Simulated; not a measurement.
# N2 (nitrogen): HF/STO-3G

Aim: the vertical ionisation energy of N2 (nitrogen) at HF/STO-3G, from 2 runs. 

Program for the calculation: unnamed code.

15 further runs of the same task are left out: 15 set aside as unsound or not needed.

**Experimental background.**

NIST CCCBDB quotes, for the gas: vertical ionisation energy 15.58 eV.

The results are compared with them further down.

**1. The system as given**

N2: 2 atoms, total charge 0, spin state singlet. SMILES: `N#N`. The shape is that of a PBE0-D4/def2-TZVP optimisation.

Bond lengths: N1–N2 1.090 Å.

**2. The energy at HF/STO-3G**

job.yaml reads:

```yaml
crystal:
  periodic: [false, false, false]
  atoms:
    - symbol: "N"
      position_ang: [0.465500, -0.150300, 0.239800]
    - symbol: "N"
      position_ang: [-0.465500, 0.150300, -0.239800]
basis:
  gaussian:
    orbitals: STO-3G
hamiltonian:
  xc: hf
accuracy: high
output: {orbitals: {seedname: orbitals}}
```

Started as:

```sh
$ dft run job.yaml --threads 1 --pin off --max-ram 3480MiB --events-out events.jsonl --progress --plain --runs-dir runs
```

Log:

```text
Warning: RAYON_NUM_THREADS=1 ignored (pool sized by the plan → 1); use --threads N
Functional definition: HF
  name "HF"
  exchange = exact_x
  correlation = 0
150 factors; integrals over basis functions are off by at most 1.2e-8 eV
mean field evaluation 1: about -2925.0398 eV, gradient 2.8e0 eV
mean field evaluation 2: about -2925.0412 eV, gradient 2.8e0 eV
mean field evaluation 4: about -2925.0439 eV, gradient 1.7e-1 eV
mean field evaluation 8: about -2925.0439 eV, gradient 1.2e-8 eV
mean field -2925.04389095 eV, -107.4933803264 hartree, gradient 7.2e-8 eV, S^2 0.000000; 0 other end points of the search recorded, 0 dependent functions left out
reference -2925.04389095 eV, -107.4933803264 hartree; 7, 7 occupied and 3, 3 virtual orbitals, 150 factors
Total energy: -2925.04389095 eV, -107.4933803264 hartree
```

Wall time 0.06 s (1 thread of Arm Neoverse V1, shared host).

**3. The doublet cation, same level**

molecule.yaml reads:

```yaml
crystal:
  periodic: [false, false, false]
  atoms:
    - symbol: "N"
      position_ang: [0.465500, -0.150300, 0.239800]
    - symbol: "N"
      position_ang: [-0.465500, 0.150300, -0.239800]
basis:
  gaussian:
    orbitals: STO-3G
output: {orbitals: {seedname: orbitals}}
total_charge: 1
accuracy: high
magnetization:
  spin_polarized: true
  initial_magnetization: 1
hamiltonian:
  xc: hf
```

Started as:

```sh
$ dft run molecule.yaml --threads 1 --pin off --max-ram 3480MiB --events-out events.jsonl --progress --plain --runs-dir runs
```

Log:

```text
Warning: RAYON_NUM_THREADS=1 ignored (pool sized by the plan → 1); use --threads N
[... 4 set-up lines as earlier in the session ...]
150 factors; integrals over basis functions are off by at most 1.2e-8 eV
mean field evaluation 1: about -2910.3170 eV, gradient 5.3e0 eV
mean field evaluation 2: about -2910.3199 eV, gradient 5.4e0 eV
mean field evaluation 4: about -2910.5469 eV, gradient 7.6e-2 eV
mean field evaluation 8: about -2910.5472 eV, gradient 1.1e-4 eV
mean field evaluation 16: about -2910.5472 eV, gradient 6.6e-7 eV
mean field evaluation 32: about -2910.9136 eV, gradient 7.2e-4 eV
mean field evaluation 64: about -2909.2926 eV, gradient 6.9e-1 eV
mean field -2910.91357102 eV, -106.9741006469 hartree, gradient 3.3e-8 eV, S^2 1.086853; 3 other end points of the search recorded, 0 dependent functions left out
reference -2910.91357102 eV, -106.9741006469 hartree; 7, 6 occupied and 3, 4 virtual orbitals, 150 factors
Total energy: -2910.91357102 eV, -106.9741006469 hartree
```

Wall time 0.1 s (1 thread of Arm Neoverse V1, shared host).

**4. Summary of results**

At HF/STO-3G:

```
                                          quantity          value
                          singlet N2: total energy  -107.49338 Eh
                           singlet N2: HOMO energy      -14.74 eV
                           singlet N2: LUMO energy        7.75 eV
                         singlet N2: HOMO–LUMO gap       22.49 eV
                      doublet cation: total energy  -106.97410 Eh
doublet cation: HOMO energy (highest over α and β)      -28.69 eV
 doublet cation: LUMO energy (lowest over α and β)      -12.88 eV
                              doublet cation: ⟨S²⟩          1.087
vertical ionisation energy (to the doublet cation)      14.130 eV
```

**Reading.** The vertical ionisation energy comes to 14.13 eV (326 kcal/mol). The negative HOMO energy of the first species, 14.74 eV, lies 0.61 eV above that difference. The measured vertical value is 15.58 eV (NIST CCCBDB): this level is 1.45 eV (9 %) too low. In a minimal basis such a difference can be off by several eV, whatever the method. ⟨S²⟩ (doublet cation) is 1.09 where a pure doublet has 0.75: the reference is spin-contaminated.
